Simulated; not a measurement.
**CHOSi+ (triplet): correlated methods under varied settings**

What do other methods and options give for CHOSi+ (triplet) at this geometry, and how long do they take?

Computed with an electronic-structure code, Gaussian basis. Level: the settings change from run to run.

21 further runs of the same task are left out: 10 that didn't finish, 11 set aside as unsound or not needed. Runs told in other sessions of the task aren't counted.

## Step 1: The geometry

The geometry is a PBE0/def2-TZVP stationary point (not a proven minimum) of the parent state, kept for this charge and spin.

4 atoms, charge 1, spin multiplicity 3.

Atoms are counted from 1 here; the program's logs count them from 0.

Bond lengths: C1–O2 1.286 Å, C1–H4 1.089 Å, O2–Si3 1.707 Å. Angles: O2–C1–H4 123.9°, C1–O2–Si3 134.6°.

## Step 2: MP2 on ROHF/6-31G

The input, in.yaml:

```yaml
crystal:
  periodic: [false, false, false]
  atoms:
    - {symbol: C, position_ang: [0.000000, -0.310298, 1.646633]}
    - {symbol: O, position_ang: [0.000000, 0.351816, 0.544141]}
    - {symbol: Si, position_ang: [0.000000, -0.073198, -1.108628]}
    - {symbol: H, position_ang: [0.000000, 0.152652, 2.632314]}
basis:
  gaussian: {orbitals: 6-31G}
total_charge: 1
magnetization: {spin_polarized: false, initial_magnetization: 2}
correlation: {method: mp2, electrons: outside_noble_gas}
scf: {lower_state_search: off}
```

Started as:

```bash
> dft run in.yaml --threads 1 --pin off --events-out ev --progress --plain --max-ram 2393MiB
```

Output:

```text
Functional definition: HF
  name "HF"
  cite "Fock, Z. Phys. 61, 126 (1930) doi:10.1007/BF01340294"
  parent pbe
  exchange = exact_x
  correlation = 0
these checks for a lower state are left out or cut short: stability, starts, cluster_reference, orbital_swaps, neighbouring_geometries, increment
374 factors; integrals over basis functions are off by at most 2.8e-4 eV
mean field evaluation 1: about -10926.1944 eV, gradient 5.1e1 eV
mean field evaluation 2: about -10926.2098 eV, gradient 5.1e1 eV
mean field evaluation 4: about -10930.5334 eV, gradient 2.1e1 eV
mean field evaluation 8: about -10932.6487 eV, gradient 2.2e0 eV
mean field evaluation 16: about -10932.6808 eV, gradient 2.7e-5 eV
mean field -10932.68079279 eV, -401.7686086978 hartree, gradient 1.8e-6 eV, S^2 2.000000; 0 other end points of the search recorded, 0 dependent functions left out
7 core orbitals not correlated: weight in the atoms' cores, before any rotation towards them, 1.000 or more for the frozen orbitals, at most 0.000 for the correlated occupied ones
reference -10932.68079279 eV, -401.7686086978 hartree; 8, 6 occupied and 18, 20 virtual orbitals, 374 factors
second order -5.88229205 eV of doubles, -0.06675496 eV of singles
Total energy: -10938.62983979 eV, -401.9872321427 hartree
Checks for a lower state left out: stability, starts, cluster_reference, orbital_swaps, neighbouring_geometries, increment
```

Wall time 0.21 s (1 thread of Arm Neoverse V1, shared host).

## Step 3: BCCD on ROHF/cc-pVDZ

in.yaml: that of step 2 with these lines changed.

```diff
@@ -8,6 +8,7 @@
 basis:
-  gaussian: {orbitals: 6-31G}
+  gaussian: {orbitals: cc-pVDZ}
 total_charge: 1
 magnetization: {spin_polarized: false, initial_magnetization: 2}
-correlation: {method: mp2, electrons: outside_noble_gas}
-scf: {lower_state_search: off}
+correlation: {method: bccd, electrons: outside_noble_gas}
+scf: {omitted_lower_state_checks: [cluster_reference]}
+output: {forces: true}
```

The command is unchanged.

Output, cut to the lines that bear on the results:

```text
Functional definition: HF
  name "HF"
  cite "Fock, Z. Phys. 61, 126 (1930) doi:10.1007/BF01340294"
  parent pbe
[...]
489 factors; integrals over basis functions are off by at most 1.3e-3 eV
[...]
mean field -10935.09050231 eV, -401.8571638893 hartree, gradient 1.4e-6 eV, S^2 2.000000; 10 other end points of the search recorded, 0 dependent functions left out
7 core orbitals not correlated: weight in the atoms' cores, before any rotation towards them, 1.000 or more for the frozen orbitals, at most 0.000 for the correlated occupied ones
reference -10935.09050231 eV, -401.8571638893 hartree; 8, 6 occupied and 36, 38 virtual orbitals, 489 factors
second order -9.05571459 eV of doubles, -0.08526139 eV of singles
cycle   1  -9.38242242 eV  change   -2.4e-1 eV  update   1.3e-1
[...]
cycle  20  -10.03475835 eV  change   -2.2e-6 eV  update   1.1e-6
WARN: the results are in doubt because among natural orbitals full CI differs from the method by -0.097 eV
[...]
Total energy: -10945.12526066 eV, -402.2259344570 hartree
Atom 0 at     0.000000    -0.310298     1.646633 Å, force    -0.000000     0.174421    -0.038118 eV/Å
Atom 1 at     0.000000     0.351816     0.544141 Å, force     0.000000    -0.690121    -0.058000 eV/Å
Atom 2 at     0.000000    -0.073198    -1.108628 Å, force     0.000000     0.312389    -0.418159 eV/Å
Atom 3 at     0.000000     0.152652     2.632314 Å, force     0.000000     0.203310     0.514277 eV/Å
Dipole moment:    -0.000000    -0.101249    -0.163154 e Å
In doubt: among natural orbitals full CI differs from the method by -0.097 eV
Checks for a lower state left out: cluster_reference
```

Wall time 10 s (1 thread of Arm Neoverse V1, shared host).

From the report: correlation -10.0348 eV; largest double amplitude 0.10. Mind the lines of doubt at the end of the log.

## Step 4: NEVPT2(2,7)/6-31G

in.yaml: that of step 3 with these lines changed.

```diff
@@ -8,7 +8,5 @@
 basis:
-  gaussian: {orbitals: cc-pVDZ}
+  gaussian: {orbitals: 6-31G}
 total_charge: 1
 magnetization: {spin_polarized: false, initial_magnetization: 2}
-correlation: {method: bccd, electrons: outside_noble_gas}
-scf: {omitted_lower_state_checks: [cluster_reference]}
-output: {forces: true}
+correlation: {method: sc_nevpt2, electrons: all, active_space: {window: {electrons: 2, orbitals: 7}}}
```

The command is unchanged.

Output, cut to the lines that bear on the results:

```text
Functional definition: HF
  name "HF"
  cite "Fock, Z. Phys. 61, 126 (1930) doi:10.1007/BF01340294"
  parent pbe
[...]
374 factors; integrals over basis functions are off by at most 2.8e-4 eV
[...]
mean field -10932.68079279 eV, -401.7686086978 hartree, gradient 1.8e-6 eV, S^2 2.000000; 8 other end points of the search recorded, 0 dependent functions left out
reference -10932.68079279 eV, -401.7686086978 hartree; 15, 13 occupied and 18, 20 virtual orbitals, 374 factors
state -10932.78677558 eV, -401.7725034937 hartree
state -10932.78677558 eV, -401.7725034937 hartree; corrected -10938.57152239 eV, -401.9850890177 hartree
WARN: 1 active orbitals are nearly empty or full. The corrections depend on them more than the energy does, and are more stable in an active space without them
Total energy: -10938.57152239 eV, -401.9850890177 hartree
```

Run time: 5.5 s. Hardware: 1 thread of Arm Neoverse V1, shared host.

From the report: 24 determinants; active occupations 1.00, 1.00, 0.00, 0.00, 0.00, 0.00, 0.00. The report marks this result as in doubt.

## Step 5: CCSD(T) on UHF/6-31G*

The input, in.yaml:

```yaml
crystal:
  periodic: [false, false, false]
  atoms:
    - {symbol: C, position_ang: [0.000000, -0.310298, 1.646633]}
    - {symbol: O, position_ang: [0.000000, 0.351816, 0.544141]}
    - {symbol: Si, position_ang: [0.000000, -0.073198, -1.108628]}
    - {symbol: H, position_ang: [0.000000, 0.152652, 2.632314]}
basis:
  gaussian: {orbitals: "6-31G*"}
total_charge: 1
magnetization: {spin_polarized: true, initial_magnetization: 2}
correlation: {method: ccsd_t, electrons: outside_noble_gas}
```

The command is unchanged.

Output, cut to the lines that bear on the results:

```text
Functional definition: HF
  name "HF"
  cite "Fock, Z. Phys. 61, 126 (1930) doi:10.1007/BF01340294"
  parent pbe
[...]
466 factors; integrals over basis functions are off by at most 1.2e-3 eV
[...]
mean field -10934.68186932 eV, -401.8421469039 hartree, gradient 4.5e-6 eV, S^2 2.060551; 15 other end points of the search recorded, 0 dependent functions left out
determinant -10934.68186932 eV, -401.8421469039 hartree, with singles and doubles -10944.25785871 eV, -402.1940580233 hartree
determinant -10934.11580768 eV, -401.8213445223 hartree, with singles and doubles -10943.46993959 eV, -402.1651025297 hartree
determinant -10932.52916860 eV, -401.7630366115 hartree, with singles and doubles -10942.31700026 eV, -402.1227327908 hartree
determinant -10931.87383882 eV, -401.7389536865 hartree, with singles and doubles -10940.50078821 eV, -402.0559882291 hartree
determinant -10931.60398806 eV, -401.7290368537 hartree, with singles and doubles -10941.07348166 eV, -402.0770343249 hartree
7 core orbitals not correlated: weight in the atoms' cores, before any rotation towards them, 1.000 or more for the frozen orbitals, at most 0.000 for the correlated occupied ones
reference -10934.68186932 eV, -401.8421469039 hartree; 8, 6 occupied and 36, 38 virtual orbitals, 466 factors
second order -8.81630940 eV of doubles, -0.00000000 eV of singles
cycle   1  -9.57658687 eV  change   -6.0e-4 eV  update   6.4e-3
[...]
cycle  10  -9.58504301 eV  change    1.6e-6 eV  update   1.5e-5
perturbative correction -0.34396027 eV, -0.0126403066 hartree
Total energy: -10944.61087259 eV, -402.2070310441 hartree
```

Wall time 9.5 s (1 thread of Arm Neoverse V1, shared host).

From the report: ⟨S²⟩ of the determinant 2.061 (pure triplet: 2.00); correlation -9.9290 eV; T1 0.040; largest double amplitude 0.10.

## Step 6: BCCD(T) on ROHF/cc-pVDZ

in.yaml: that of step 5 with these lines changed.

```diff
@@ -8,5 +8,6 @@
 basis:
-  gaussian: {orbitals: "6-31G*"}
+  gaussian: {orbitals: cc-pVDZ}
 total_charge: 1
-magnetization: {spin_polarized: true, initial_magnetization: 2}
-correlation: {method: ccsd_t, electrons: outside_noble_gas}
+magnetization: {spin_polarized: false, initial_magnetization: 2}
+correlation: {method: bccd_t, electrons: outside_noble_gas}
+scf: {lower_state_search: full}
```

Launched as before.

Output, cut to the lines that bear on the results:

```text
Functional definition: HF
  name "HF"
  cite "Fock, Z. Phys. 61, 126 (1930) doi:10.1007/BF01340294"
  parent pbe
[...]
489 factors; integrals over basis functions are off by at most 1.3e-3 eV
[...]
mean field -10935.09050231 eV, -401.8571638893 hartree, gradient 1.4e-6 eV, S^2 2.000000; 15 other end points of the search recorded, 0 dependent functions left out
[...]
determinant -10935.09050231 eV, -401.8571638893 hartree, with singles and doubles -10945.11185273 eV, -402.2254417245 hartree
determinant -10934.53591142 eV, -401.8367830500 hartree, with singles and doubles -10944.40044199 eV, -402.1992978620 hartree
determinant -10931.82022922 eV, -401.7369835700 hartree, with singles and doubles -10942.02138572 eV, -402.1118691568 hartree
7 core orbitals not correlated: weight in the atoms' cores, before any rotation towards them, 1.000 or more for the frozen orbitals, at most 0.000 for the correlated occupied ones
reference -10935.09050231 eV, -401.8571638893 hartree; 8, 6 occupied and 36, 38 virtual orbitals, 489 factors
second order -9.05571459 eV of doubles, -0.08526139 eV of singles
cycle   1  -9.98637872 eV  change    3.5e-2 eV  update   5.7e-2
[...]
cycle  14  -10.03476528 eV  change    1.2e-5 eV  update   1.1e-5
perturbative correction -0.41008175 eV, -0.0150702263 hartree
Total energy: -10945.53534934 eV, -402.2410049380 hartree
```

It took 13 s on 1 thread of Arm Neoverse V1, shared host.

From the report: correlation -10.4448 eV; largest double amplitude 0.10.

## Step 7: CCSD/cc-pVDZ

in.yaml: that of step 6 with these lines changed.

```diff
@@ -10,4 +10,4 @@
 total_charge: 1
-magnetization: {spin_polarized: false, initial_magnetization: 2}
-correlation: {method: bccd_t, electrons: outside_noble_gas}
-scf: {lower_state_search: full}
+magnetization: {spin_polarized: true, initial_magnetization: 2}
+hamiltonian: {xc: {name: r2SCAN}}
+correlation: {method: ccsd, electrons: all}
```

Launched as before.

Output, cut to the lines that bear on the results:

```text
Functional definition: r2SCAN
  name "r2SCAN"
  cite "Furness, Kaplan, Ning, Perdew & Sun, J. Phys. Chem. Lett. 11, 8208 (2020) doi:10.1021/acs.jpclett.0c02405"
  cite "Furness, Kaplan, Ning, Perdew & Sun, J. Phys. Chem. Lett. 11, 9248 (2020) doi:10.1021/acs.jpclett.0c03077"
  parent r2scan
[...]
489 factors; integrals over basis functions are off by at most 1.3e-3 eV
[...]
mean field -10963.63768803 eV, -402.9062536147 hartree, gradient 4.4e-6 eV, S^2 2.025207; 5 other end points of the search recorded, 0 dependent functions left out
reference -10934.68584414 eV, -401.8422929758 hartree; 15, 13 occupied and 36, 38 virtual orbitals, 489 factors
second order -10.14219046 eV of doubles, -0.39696444 eV of singles
cycle   1  -10.19013856 eV  change   -2.9e-2 eV  update   1.0e-1
[...]
cycle  13  -10.70249576 eV  change   -1.2e-5 eV  update   1.6e-5
WARN: these amplitudes may be one of several solutions (largest doubles amplitude 0.10, level shift 1.35 eV)
Total energy: -10945.38833990 eV, -402.2356024405 hartree
```

It took 16 s on 1 thread of Arm Neoverse V1, shared host.

From the report: ⟨S²⟩ of the determinant 2.025 (pure triplet: 2.00); correlation -10.7025 eV; T1 0.011; largest double amplitude 0.10. The orbitals are Kohn-Sham ones, so correlation energy and T1 don't compare with those on Hartree-Fock orbitals. The report flags that the cluster equations may have other roots.

## Step 8: All runs side by side

Where basis and cores are those of an earlier UCCSDT(Q)/cc-pVDZ run (-10945.6164 eV), and the records show the same count of frozen orbitals and kind of state, the miss against it is given; a blank cell means that this couldn't be shown. † marks a result that the program doubts.

| level | correlated | functions | energy (eV) | from UCCSDT(Q) (meV) | time |
| --- | --- | --- | --- | --- | --- |
| MP2 on ROHF/6-31G | outside noble gas | 33 | -10938.6298 |  | 0.21 s |
| BCCD on ROHF/cc-pVDZ † | outside noble gas | 51 | -10945.1253 | 491.1 | 10 s |
| NEVPT2(2,7)/6-31G † | all | 33 | -10938.5715 |  | 5.5 s |
| CCSD(T) on UHF/6-31G* | outside noble gas | 51 | -10944.6109 |  | 9.5 s |
| BCCD(T) on ROHF/cc-pVDZ | outside noble gas | 51 | -10945.5353 | 81.1 | 13 s |
| CCSD/cc-pVDZ (on r2SCAN orbitals) † | all | 51 | -10945.3883 |  | 16 s |

## Step 9: What came out

| quantity | value |
| --- | --- |
| runs | 6 |
| quickest | MP2 on ROHF/6-31G, 0.21 s |
| slowest | CCSD/cc-pVDZ (on r2SCAN orbitals) †, 16 s |

What this shows: Total energies in different bases, with other cores or another treatment of relativity can't be set against each other. CCSD/cc-pVDZ (on r2SCAN orbitals) † took 76 times as long as MP2 on ROHF/6-31G; the jobs differ in more than the method. Among the correlated runs with a miss given, it spans +81 to +491 meV.
